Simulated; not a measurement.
Task: Cr (bcc (W type), space group No. 229) is relaxed with LDA (plane waves, PAW). What lattice parameters of the conventional cell result?

Result: a = 2.788 Å.

Measured, for comparison: a (Å) 2.877 [static lattice; 0 K; as given in H. Levämäki, M. P. J. Punkkinen, K. Kokko et al., Physical Review B (2014), arXiv:1402.3671] against 2.788. The calculation is for a static lattice.

Space group Im-3m (bcc (W type)). The LDA relaxation kept the symmetry of its start. The workflow began spin-polarised and lost its moments. Textbook magnetic order: a spin-density-wave antiferromagnet.

Potentials: the later of the program's two PAW sets.
